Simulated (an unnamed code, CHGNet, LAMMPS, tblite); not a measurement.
**Ladder of methods for the elastic constant C33 of 2H MoS2**

Reference value: 52 GPa (measured, temperature not stated, no zero-point or thermal correction; as tabulated in Guerrero et al. (2021), arXiv:2010.02198).

### Question
Put these levels in order of the elastic constant C33 that they give for 2H MoS2, smallest first: CHGNet 0.3.0 (CHGNet), GFN1-xTB (tblite), PBEsol (unnamed code), REBO MoS.rebomos (LAMMPS), r²SCAN (unnamed code).

### Answer
CHGNet 0.3.0 (0.5 GPa), r²SCAN (19.7 GPa), PBEsol (21.1 GPa), REBO MoS.rebomos (36.8 GPa), GFN1-xTB (74.1 GPa)

Unless a cell is named, each level is at its own relaxed cell (REBO MoS.rebomos 17.62, GFN1-xTB 18.16, CHGNet 0.3.0 25.86, PBEsol 17.92, r²SCAN 19.02 Å³/atom).

Differences against the reference: REBO MoS.rebomos -29 %, GFN1-xTB +42 %, CHGNet 0.3.0 -99 %, PBEsol -59 %, r²SCAN -62 %.

The reference has no zero-point or thermal correction, while the calculations are for a static lattice, so the differences are not the levels' errors alone. A static lattice is as a rule stiffer than a warm one, by over a tenth in soft solids.  PBEsol, r²SCAN: the cell comes from a level without a dispersion term, which matters for the spacing of layers, chains or molecules. GFN1-xTB: the method was fitted mainly to molecules. GFN1-xTB: the run uses a supercell at the zone centre in place of a k mesh. Each level is taken at its own relaxed cell. Cutoffs differ between the levels. The unnamed code's density-functional and Hartree–Fock values are scalar-relativistic unless marked +SOC, with PAW data made under PBE.

Empirical potentials (REBO MoS.rebomos) are fitted to chosen data, which need not cover the solid at hand: agreement can be built in, and what lay outside the fit can be far off. Machine-learned potentials (CHGNet 0.3.0) are trained on DFT data, which may include these solids. CHGNet 0.3.0 learnt from PBE and PBE+U data, which lack a dispersion term. In its relaxed cell the layers have drifted apart (c = 17.6 Å, against 12.6 Å under PBEsol), so its C33 is that of nearly unbound layers.

Differences are worked out from the printed values.
